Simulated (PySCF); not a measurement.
# MgO (magnesium oxide): revPBE/aug-cc-pVTZ

Aim: the vertical electron affinity of MgO (magnesium oxide) at revPBE/aug-cc-pVTZ, from 2 runs. 

The calculation is run with PySCF 2.14.0.

1 further run of the same task is left out (set aside as unsound or not needed).

## Step 1: The structure to begin with

MgO: 2 atoms, total charge 0, spin state singlet. As SMILES, `[O]=[Mg]`. The shape is that of a PBE0-D4/def2-TZVP optimisation.

Bond lengths: O1–Mg2 1.733 Å.

## Step 2: The energy at revPBE/aug-cc-pVTZ

File job.py:

```python
from pyscf import gto, dft

system = gto.Mole()
system.atom = '''
O      0.000000     0.000000    -0.045320
Mg     0.000000     0.000000     1.687290
'''
system.basis = 'aug-cc-pvtz'
system.max_memory = 1860
system.spin = 0
system.verbose = 3
system.build()

calc0 = dft.RKS(system)
calc0.xc = 'revpbe'
calc0.grids.level = 5
calc0.conv_tol = 1e-10
calc0.kernel()
if not calc0.converged:
    calc0 = calc0.newton().run(calc0.mo_coeff, calc0.mo_occ)

energy = calc0.e_tot
print(f'total energy: {energy:.8f} hartree')
```

Command:

```bash
$ OMP_NUM_THREADS=1 python job.py
```

Standard output:

```text
converged SCF energy = -275.195975948424
total energy: -275.19597595 hartree
```

Run time: 9 s. Hardware: 1 thread of Arm Neoverse V1, shared host; peak memory 0.44 GiB.

## Step 3: The doublet anion, same level

File run.py:

```python
from pyscf import gto, dft

mol = gto.M(
    atom='''
O      0.000000     0.000000    -0.085642
Mg     0.000000     0.000000     3.188516
''',
    max_memory=1860,
    basis='aug-cc-pvtz',
    unit='bohr',
    charge=-1,
    spin=1,
    verbose=4,
)

mf = dft.UKS(mol, xc='revpbe')
mf.conv_tol = 1e-10
mf.grids.level = 5
mf.kernel()
if not mf.converged:
    mf = mf.newton().run(mf.mo_coeff, mf.mo_occ)

energy = mf.e_tot
print('E(%s) = %.9f' % ('REVPBE', energy))
```

Command:

```bash
$ OMP_NUM_THREADS=1 python run.py
```

Standard output:

```text
PySCF version 2.14.0

[INPUT] num. atoms = 2
[INPUT] num. electrons = 21
[INPUT] charge = -1
[INPUT] spin (= nelec alpha-beta = 2S) = 1
[INPUT] symmetry False subgroup None
[INPUT] Mole.unit = bohr
[INPUT] Symbol           X                Y                Z      unit          X                Y                Z       unit  Magmom
[INPUT]  1 O      0.000000000000   0.000000000000  -0.045319794698 AA    0.000000000000   0.000000000000  -0.085642000000 Bohr   0.0
[INPUT]  2 Mg     0.000000000000   0.000000000000   1.687290003854 AA    0.000000000000   0.000000000000   3.188516000000 Bohr   0.0

nuclear repulsion = 29.3205153813591
number of shells = 26
number of NR pGTOs = 136
number of NR cGTOs = 96
basis = aug-cc-pvtz
ecp = {}

******** <class 'pyscf.dft.uks.UKS'> ********
method = UKS
initial guess = minao
damping factor = 0
level_shift factor = 0
DIIS = <class 'pyscf.scf.diis.CDIIS'>
diis_start_cycle = 1
diis_space = 8
diis_damp = 0
SCF conv_tol = 1e-10
SCF conv_tol_grad = None
SCF max_cycles = 50
direct_scf = True
direct_scf_tol = 1e-13
number electrons alpha = 11  beta = 10
XC library pyscf.dft.libxc version 7.0.0
    S. Lehtola, C. Steigemann, M. J.T. Oliveira, and M. A.L. Marques.,  SoftwareX 7, 1–5 (2018)
XC functionals = revpbe
    Y. Zhang and W. Yang.,  Phys. Rev. Lett. 80, 890 (1998)
    J. P. Perdew, K. Burke, and M. Ernzerhof.,  Phys. Rev. Lett. 77, 3865 (1996)
    J. P. Perdew, K. Burke, and M. Ernzerhof.,  Phys. Rev. Lett. 78, 1396 (1997)
radial grids:
    Treutler-Ahlrichs [JCP 102, 346 (1995); DOI:10.1063/1.469408] (M4) radial grids

becke partition: Becke, JCP 88, 2547 (1988); DOI:10.1063/1.454033
pruning grids: <function nwchem_prune>
grids dens level: 5
symmetrized grids: False
atomic radii adjust function: <function treutler_atomic_radii_adjust>
small_rho_cutoff = 0
Set gradient conv threshold to 1e-05
tot grids = 84624
init E= -275.210878956969
[... the frontier-level lines of each cycle are left out ...]


cycle= 1 E= -274.741986281031  delta_E= 0.469  |g|= 1.02  |ddm|= 0.813
cycle= 2 E= -264.429526730262  delta_E= 10.3  |g|= 2.58  |ddm|= 5.44
cycle= 3 E= -275.227980298763  delta_E= -10.8  |g|= 0.21  |ddm|= 5.42
cycle= 4 E= -269.527262274524  delta_E=  5.7  |g|= 2.14  |ddm|= 3.63
cycle= 5 E= -272.893606757694  delta_E= -3.37  |g|= 2.03  |ddm|= 1.92
cycle= 6 E= -269.331859172261  delta_E= 3.56  |g|= 2.09  |ddm|= 2.04
cycle= 7 E= -274.199978111592  delta_E= -4.87  |g|= 1.41  |ddm|= 2.83
cycle= 8 E= -274.445425006285  delta_E= -0.245  |g|= 1.24  |ddm|= 0.183
cycle= 9 E= -274.633802352472  delta_E= -0.188  |g|= 1.09  |ddm|= 0.353



cycle= 10 E= -271.219057427385  delta_E= 3.41  |g|= 2.28  |ddm|= 2.32



cycle= 11 E= -270.226503774388  delta_E= 0.993  |g|= 2.25  |ddm|= 0.581
cycle= 12 E= -275.133333137086  delta_E= -4.91  |g|= 0.562  |ddm|= 3.39
cycle= 13 E= -275.179961976075  delta_E= -0.0466  |g|= 0.41  |ddm|= 0.483
cycle= 14 E= -275.256535420192  delta_E= -0.0766  |g|= 0.0973  |ddm|= 0.185
cycle= 15 E= -275.260705805857  delta_E= -0.00417  |g|= 0.0109  |ddm|= 0.0423
cycle= 16 E= -275.260760219899  delta_E= -5.44e-05  |g|= 0.00222  |ddm|= 0.00754
cycle= 17 E= -275.260762725896  delta_E= -2.51e-06  |g|= 0.000472  |ddm|= 0.00184
cycle= 18 E= -275.2607628178  delta_E= -9.19e-08  |g|= 0.000377  |ddm|= 0.000729
cycle= 19 E= -275.260762888904  delta_E= -7.11e-08  |g|= 0.000122  |ddm|= 0.000314
cycle= 20 E= -275.26076289714  delta_E= -8.24e-09  |g|= 3.9e-05  |ddm|= 8.31e-05
cycle= 21 E= -275.260762898249  delta_E= -1.11e-09  |g|= 3.56e-06  |ddm|= 7.09e-05
cycle= 22 E= -275.260762898259  delta_E= -1.05e-11  |g|= 3.93e-06  |ddm|= 1.34e-05
Extra cycle  E= -275.260762897823  delta_E= 4.36e-10  |g|= 3e-05  |ddm|= 1.98e-05
converged SCF energy = -275.260762897823  <S^2> = 0.75552146  2S+1 = 2.0055139
E(REVPBE) = -275.260762898
```

Wall time 19 s (1 thread of Arm Neoverse V1, shared host); peak memory 0.46 GiB.

## Step 4: Outcome

At revPBE/aug-cc-pVTZ:

| quantity | value |
| --- | --- |
| singlet MgO: total energy | -275.19598 Eh |
| singlet MgO: dipole moment | 7.03 D |
| singlet MgO: HOMO energy | -4.76 eV |
| singlet MgO: LUMO energy | -4.23 eV |
| singlet MgO: HOMO–LUMO gap | 0.53 eV |
| doublet anion: total energy | -275.26076 Eh |
| doublet anion: HOMO energy (highest over α and β) | 0.61 eV |
| doublet anion: LUMO energy (lowest over α and β) | 1.52 eV |
| doublet anion: ⟨S²⟩ | 0.756 |
| vertical electron affinity (to the doublet anion) | 1.763 eV |

**Reading.** At fixed nuclei the extra electron is bound by 1.76 eV (170 kJ/mol). The HOMO (doublet anion) lies at positive energy, 0.61 eV, as semi-local functionals often give for anions; only total energies tell whether the electron is bound.
